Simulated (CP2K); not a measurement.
# AM1 run of C2H3N (isocyanomethane)

What is the energy change on altering one bond length of C2H3N (isocyanomethane) at AM1? 

Program for the calculation: CP2K 2026.2.

3 further runs of the same task are left out: 3 that didn't finish.

**Experimental background.**

NIST CCCBDB quotes, for the gas: dipole moment 3.85 D.

The runs below are set against these values where they give the same quantity.

## (1) The system as given

The species is C2H3N (6 atoms), meant as a singlet with charge 0. As SMILES, `[C-]#[N+]C`. The shape is that of a PBE0-D4/def2-TZVP optimisation.

Bond lengths: C1–N2 1.164 Å, N2–C3 1.409 Å, C3–H4 1.091 Å, C3–H5 1.091 Å, C3–H6 1.091 Å. Angles: C1–N2–C3 180.0°, N2–C3–H4 109.9°, N2–C3–H5 109.9°, N2–C3–H6 109.9°, H4–C3–H5 109.1°, H4–C3–H6 109.1°, H5–C3–H6 109.1°.

## (2) A single-point energy at AM1

mol.inp reads:

```
&GLOBAL
  PROJECT mol
  RUN_TYPE ENERGY
  PRINT_LEVEL MEDIUM
&END GLOBAL

&FORCE_EVAL
  METHOD Quickstep
  &DFT
    &QS
      METHOD AM1
      EPS_DEFAULT 1.0E-10
      &SE
        &COULOMB
          CUTOFF [angstrom] 50
          RC_RANGE [angstrom] 0
        &END COULOMB
        &EXCHANGE
          CUTOFF [angstrom] 50
          RC_RANGE [angstrom] 0
        &END EXCHANGE
      &END SE
    &END QS
    &POISSON
      PERIODIC NONE
      POISSON_SOLVER ANALYTIC
    &END POISSON
    &SCF
      SCF_GUESS ATOMIC
      EPS_SCF 1.0E-06
      MAX_SCF 150
      ADDED_MOS 8
      &DIAGONALIZATION
        ALGORITHM STANDARD
      &END DIAGONALIZATION
      &MIXING
        METHOD DIRECT_P_MIXING
        ALPHA 0.4
      &END MIXING
    &END SCF
    &PRINT
      &MOMENTS
        PERIODIC F
        REFERENCE COM
        MAX_MOMENT 1
      &END MOMENTS
      &MO ON
        ENERGIES T
        OCCUPATION_NUMBERS T
        NDIGITS 6
        &EACH
          QS_SCF 0
        &END EACH
        ADD_LAST NUMERIC
      &END MO
      &HIRSHFELD OFF
      &END HIRSHFELD
    &END PRINT
  &END DFT
  &SUBSYS
    &CELL
      ABC 13.9 14.9 13.8
      PERIODIC NONE
    &END CELL
    &COORD
      UNIT bohr
      C      1.5107227    -3.2563761     1.6705935
      N      0.6712496    -1.4471523     0.7423978
      C     -0.3449128     0.7433994    -0.3813845
      H     -2.1368645     0.2952697    -1.2964088
      H      0.9653666     1.4799390    -1.7920273
      H     -0.6655804     2.1849202     1.0568104
    &END COORD
    &TOPOLOGY
      &CENTER_COORDINATES
      &END CENTER_COORDINATES
    &END TOPOLOGY
  &END SUBSYS
&END FORCE_EVAL
```

On the command line:

```
OMP_NUM_THREADS=1 cp2k.psmp mol.inp > mol.out
```

The log of the run:

```text
CP2K| version string:                                       CP2K version 2026.2
[...]
 GLOBAL| Method name                                                        CP2K
[...]
 GLOBAL| Run type                                                         ENERGY
[...]
 *** WARNING in qs_environment.F:2210 :: More added MOs requested than     ***
 *** available. The full set of unoccupied MOs will be used. Use           ***
 *** 'ADDED_MOS -1' to always use all available MOs and to get rid of this ***
[...]
                             - Atoms:                                          6
[...]
                             - Spherical basis functions:                     15
[...]
 Number of electrons:                                                         16
[...]
     1 P_Mix/Diag. 0.40E+00    0.0     0.82026515       -13.6215946281 -1.36E+01
[...]
    13 DIIS/Diag.  0.32E-06    0.0     0.00000070       -18.4651635712 -3.42E-11
  *** SCF run converged in    13 steps ***
  Core-core repulsion energy [eV]:                            729.08539290037038
  Core Hamiltonian energy [eV]:                              -789.19945686807228
  Two-electron integral energy [eV]:                         -884.69717988374282
  Electronic energy [eV]:                                   -1231.54804680994380
  Total energy [eV]:                                         -502.46265390957342
  Atomic reference energy [eV]:                               504.72780690370803
  Heat of formation [kcal/mol]:                                52.23567310643305
[...]
 SE_DIPOLE| Moment [Debye]          1.11482502      -2.40316706       1.23286542
 SE_DIPOLE| Derivative [a.u.]       0.00000000       0.00000000       0.00000000
 ENERGY| Total FORCE_EVAL ( QS ) energy [hartree]            -18.465163571183474
[...]
```

Run time: 0.26 s. Hardware: 1 thread of Arm Neoverse V1, shared host.

## (3) The distorted shape

qs.inp reads:

```
&GLOBAL
  PROJECT qs
  RUN_TYPE ENERGY
  PRINT_LEVEL MEDIUM
&END
&FORCE_EVAL
  METHOD QS
  &DFT
    &QS
      METHOD AM1
      EPS_DEFAULT 1.0E-10
      &SE
        &COULOMB
          CUTOFF [angstrom] 50
          RC_RANGE [angstrom] 0
        &END
        &EXCHANGE
          CUTOFF [angstrom] 50
          RC_RANGE [angstrom] 0
        &END
      &END
    &END
    &POISSON
      PERIODIC NONE
      POISSON_SOLVER ANALYTIC
    &END
    &SCF
      SCF_GUESS ATOMIC
      EPS_SCF 1.0E-06
      MAX_SCF 150
      ADDED_MOS 8
      &DIAGONALIZATION
        ALGORITHM STANDARD
      &END
      &MIXING
        METHOD DIRECT_P_MIXING
        ALPHA 0.4
      &END
    &END
    &PRINT
      &MOMENTS
        PERIODIC F
        REFERENCE COM
        MAX_MOMENT 1
      &END
      &MO ON
        ENERGIES T
        OCCUPATION_NUMBERS T
        NDIGITS 6
        &EACH
          QS_SCF 0
        &END
        ADD_LAST NUMERIC
      &END
      &HIRSHFELD OFF
      &END
    &END
  &END
  &SUBSYS
    &CELL
      ABC 14.2 14.9 13.8
      PERIODIC NONE
    &END
    &COORD
      UNIT bohr
      C      2.0483611    -3.1219239     1.9451272
      N      1.2088880    -1.3127001     1.0169315
      C      0.1927256     0.8778515    -0.1068508
      H     -2.1368645     0.2952697    -1.2964088
      H      1.5030050     1.6143911    -1.5174935
      H     -0.1279420     2.3193724     1.3313442
    &END
    &TOPOLOGY
      &CENTER_COORDINATES
      &END
    &END
  &END
&END
```

On the command line:

```
OMP_NUM_THREADS=1 cp2k.psmp qs.inp > qs.out
```

The log of the run:

```text
CP2K| version string:                                       CP2K version 2026.2
[...]
 GLOBAL| Method name                                                        CP2K
[...]
 GLOBAL| Run type                                                         ENERGY
[...]
 *** WARNING in qs_environment.F:2210 :: More added MOs requested than     ***
 *** available. The full set of unoccupied MOs will be used. Use           ***
 *** 'ADDED_MOS -1' to always use all available MOs and to get rid of this ***
[...]
                             - Atoms:                                          6
[...]
                             - Spherical basis functions:                     15
[...]
 Number of electrons:                                                         16
[...]
     1 P_Mix/Diag. 0.40E+00    0.0     0.82026648       -13.7223730353 -1.37E+01
[...]
    16 DIIS/Diag.  0.78E-07    0.0     0.00000008       -18.4328633744 -2.81E-12
  *** SCF run converged in    16 steps ***
  Core-core repulsion energy [eV]:                            716.34271200070521
  Core Hamiltonian energy [eV]:                              -786.87408943833850
  Two-electron integral energy [eV]:                         -862.10468683932879
  Electronic energy [eV]:                                   -1217.92643285800273
  Total energy [eV]:                                         -501.58372085729764
  Atomic reference energy [eV]:                               504.72780690370803
  Heat of formation [kcal/mol]:                                72.50435240535879
[...]
 SE_DIPOLE| Moment [Debye]          1.19491507      -2.38922537       1.27526790
 SE_DIPOLE| Derivative [a.u.]       0.00000000       0.00000000       0.00000000
 ENERGY| Total FORCE_EVAL ( QS ) energy [hartree]            -18.432863374438281
[...]
```

Run time: 0.26 s. Hardware: 1 thread of Arm Neoverse V1, shared host.

## (4) Summary of results

Level: AM1.

| quantity | value |
| --- | --- |
| first shape: total energy | -18.46516 Eh |
| first shape: dipole moment | 2.92 D |
| first shape: HOMO energy | -12.22 eV |
| first shape: LUMO energy | 2.08 eV |
| first shape: HOMO–LUMO gap | 14.30 eV |
| first shape: heat of formation | 52.2 kcal/mol |
| distorted shape: total energy | -18.43286 Eh |
| distorted shape: dipole moment | 2.96 D |
| distorted shape: HOMO energy | -11.60 eV |
| distorted shape: LUMO energy | 1.55 eV |
| distorted shape: HOMO–LUMO gap | 13.16 eV |
| distorted shape: heat of formation | 72.5 kcal/mol |
| energy change with the C3–H4 bond stretched from 1.091 to 1.418 Å | 0.879 eV |

**Reading.** With the C3–H4 bond stretched from 1.091 to 1.418 Å the energy rises by 0.88 eV (20.3 kcal/mol). The first shape isn't relaxed at this level, so the change isn't measured from a minimum. The measured dipole moment is 3.85 D (NIST CCCBDB); the computed value is 0.93 D (24 %) too low.
